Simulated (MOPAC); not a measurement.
MOPAC input (PM7):

```
PM7 FORCE THERMO(298,298) PRECISE LET CHARGE=-1 GEO-OK AUX(PRECISION=9) THREADS=1
C2H3O2

C     0.12654085 1    0.06196038 1   -0.06040349 1
O     0.21458354 1    1.20922211 1   -0.51438607 1
O    -1.17661914 1   -0.23370278 1    0.43389095 1
H    -1.75466685 1    0.53279715 1    0.31823625 1
C     1.00624360 1   -0.97333210 1    0.06665326 1
H     0.73963500 1   -1.90394968 1    0.49242199 1
H     2.00832694 1   -0.88522983 1   -0.26148670 1
```

Output:

```
 *******************************************************************************
 **                                                                           **
 **                              MOPAC v23.2.5                                **
 **                                                                           **
 *******************************************************************************
 ** MOPAC's Digital Object Identifier: https://doi.org/10.5281/zenodo.6511958 **
 **                                                                           **
 ** Please cite the open-source release paper for use of this MOPAC version:  **
 ** J. E. Moussa and J. J. P. Stewart (2026)                                  **
 ** MOPAC: An open-source semiempirical molecular orbital program             **
 ** J. Open Source Softw., 11(119), 8025, https://doi.org/10.21105/joss.08025 **
 *******************************************************************************

                              PM7 CALCULATION RESULTS

 *******************************************************************************
 *  PM7        - The PM7 Hamiltonian to be used
 *  GEO-OK     - OVERRIDE INTERATOMIC DISTANCE AND OTHER SAFETY CHECKS
 *
 *
 *
 *                 CHARGE ON SYSTEM = -1
 *
 *
 *
 *  LET        - OVERRIDE SOME SAFETY CHECKS
 *  PRECISE    - TIGHTER CRITERIA TO BE USED
 *  FORCE      - FORCE CALCULATION SPECIFIED
 *  AUX        - OUTPUT AUXILIARY INFORMATION
 *  THERMO     - THERMODYNAMIC QUANTITIES TO BE CALCULATED
 *******************************************************************************
PM7 FORCE THERMO(298,298) PRECISE LET CHARGE=-1 GEO-OK AUX(PRECISION=9) THREADS=1
 C2H3O2

   ATOM   CHEMICAL          X               Y               Z
  NUMBER   SYMBOL      (ANGSTROMS)     (ANGSTROMS)     (ANGSTROMS)

     1       C          0.12654085  *   0.06196038  *  -0.06040349  *
     2       O          0.21458354  *   1.20922211  *  -0.51438607  *
     3       O         -1.17661914  *  -0.23370278  *   0.43389095  *
     4       H         -1.75466685  *   0.53279715  *   0.31823625  *
     5       C          1.00624360  *  -0.97333210  *   0.06665326  *
     6       H          0.73963500  *  -1.90394968  *   0.49242199  *
     7       H          2.00832694  *  -0.88522983  *  -0.26148670  *

          CARTESIAN COORDINATES

    NO.       ATOM           X           Y           Z

     1         C          0.1265      0.0620     -0.0604
     2         O          0.2146      1.2092     -0.5144
     3         O         -1.1766     -0.2337      0.4339
     4         H         -1.7547      0.5328      0.3182
     5         C          1.0062     -0.9733      0.0667
     6         H          0.7396     -1.9039      0.4924
     7         H          2.0083     -0.8852     -0.2615

 General Reference for PM7:
 "Optimization of Parameters for Semiempirical Methods VI: More Modifications to the
 NDDO Approximations and Re-optimization of Parameters", J. J. P. Stewart, J. Mol. Mod., 1:32, 19 (2013)
[...]
 REDUCED MASS        0.9912         C 1 -- O 3         +15.0% ( 40.2%)     97.7%
 EFFECTIVE MASS      4.9115         C 5 -- H 6         +14.2% ( 39.1%)      0.8%
 FORCE CONSTANT      1.0550

 VIBRATION         11    7A'         ATOM PAIR     ENERGY CONTRIBUTION    RADIAL
 FREQUENCY          1448.82         C 1 -- C 5         +27.8% ( 68.3%)     62.9%
 TRANSITION DIPOLE   2.3532         C 5 -- H 6         +26.0% ( 66.1%)      2.5%
 TRAVEL (Ang.)       0.1397         C 1 -- O 2         +19.7% ( 57.5%)     71.6%
 REDUCED MASS        2.3838         C 5 -- H 7         +19.1% ( 56.6%)     13.0%
 EFFECTIVE MASS      9.5552
 FORCE CONSTANT      2.9481

 VIBRATION         12    8A'         ATOM PAIR     ENERGY CONTRIBUTION    RADIAL
 FREQUENCY          1913.30         C 1 -- C 5         +35.0% ( 84.9%)     92.2%
 TRANSITION DIPOLE   6.6577         C 1 -- O 2         +34.6% ( 84.4%)     91.2%
 TRAVEL (Ang.)       0.0760         C 1 -- O 3         +23.2% ( 69.1%)      0.1%
 REDUCED MASS        6.1075         C 5 -- H 7          +3.3% ( 25.9%)     14.5%
 EFFECTIVE MASS     12.1110
 FORCE CONSTANT     13.1730

 VIBRATION         13    9A'         ATOM PAIR     ENERGY CONTRIBUTION    RADIAL
 FREQUENCY          2789.19         C 5 -- H 7         +53.0% ( 74.9%)     98.9%
 TRANSITION DIPOLE   0.5461         C 5 -- H 6         +45.9% ( 69.7%)     98.5%
 TRAVEL (Ang.)       0.2171         C 1 -- C 5          +1.0% ( 10.4%)      0.0%
 REDUCED MASS        0.5130
 EFFECTIVE MASS      1.5074
 FORCE CONSTANT      2.3513

 VIBRATION         14   10A'         ATOM PAIR     ENERGY CONTRIBUTION    RADIAL
 FREQUENCY          2843.98         C 5 -- H 6         +50.4% ( 70.0%)     96.2%
 TRANSITION DIPOLE   0.8908         C 5 -- H 7         +43.5% ( 65.0%)     95.0%
 TRAVEL (Ang.)       0.2327         O 3 -- H 4          +5.3% ( 22.8%)     98.9%
 REDUCED MASS        0.4377         C 1 -- C 5          +0.6% (  7.8%)     99.5%
 EFFECTIVE MASS      1.2449
 FORCE CONSTANT      2.0860

 VIBRATION         15   11A'         ATOM PAIR     ENERGY CONTRIBUTION    RADIAL
 FREQUENCY          2854.63         O 3 -- H 4         +94.4% ( 97.0%)     98.5%
 TRANSITION DIPOLE   0.8043         C 5 -- H 6          +2.9% ( 16.9%)     94.1%
 TRAVEL (Ang.)       0.1667         C 5 -- H 7          +2.2% ( 14.9%)     92.4%
 REDUCED MASS        0.8505         C 1 -- O 3          +0.3% (  5.6%)      4.0%
 EFFECTIVE MASS      1.3322
 FORCE CONSTANT      4.0833

      SYMMETRY NUMBER FOR POINT-GROUP Cs  =  1

          SYSTEM IS A GROUND STATE

 C2H3O2

          MOLECULE IS NOT LINEAR

          THERE ARE 15 GENUINE VIBRATIONS IN THIS SYSTEM
          THIS THERMODYNAMICS CALCULATION IS LIMITED TO
          MOLECULES WHICH HAVE NO INTERNAL ROTATIONS

                    CALCULATED THERMODYNAMIC PROPERTIES
                                          *
   TEMP. (K)   PARTITION FUNCTION   H.O.F.    ENTHALPY  HEAT CAPACITY ENTROPY
                                   KCAL/MOL   CAL/MOLE    CAL/K/MOL  CAL/K/MOL

 298.00  VIB.     0.1717D+01                   820.0489     7.9041     3.8262
         ROT.     0.3305D+05                   888.2803     2.9808    23.6591
         INT.     0.5675D+05                  1708.3292    10.8849    27.4853
         TRA.     0.4386D+27                  1480.4672     4.9680    38.1452
         TOT.                     -114.508    3188.7963    15.8529    65.6305

   *: NOTE: HEATS OF FORMATION ARE RELATIVE TO THE
            ELEMENTS IN THEIR STANDARD STATE AT 298K
              (=  Standard Enthalpy of Formation).

            Hvib:  Zero-point energy is not included.
                   frequencies of less than zero cm-1 are not included.
            Hrot = (3/2)RT
            Htra = (3/2)RT + pV = (5/2)RT

            Heat capacity is Cp, not Cv

          For more information, see: HTTP://OpenMOPAC.net/Manual/thermochemistry.html

           FORCE CONSTANT IN CARTESIAN COORDINATES (Millidynes/A)

    ATOM   CHEMICAL       X               Y               Z
   NUMBER   SYMBOL  FORCE CONSTANT  FORCE CONSTANT  FORCE CONSTANT

      1       C       16.249055        9.793750        2.721448
      2       O       12.060789        1.279093        0.450720
      3       O        4.688618        5.885282        0.387340
      4       H        2.304055        3.088548        0.105387
      5       C        9.627224        9.858121        1.727249
      6       H        4.357738        0.826591        0.257201
      7       H        0.905462        4.255165        0.237039

 **********************
 *                    *
 * JOB ENDED NORMALLY *
 *                    *
 **********************

 == MOPAC DONE ==
```

The dipole moment of an ion depends on the origin.
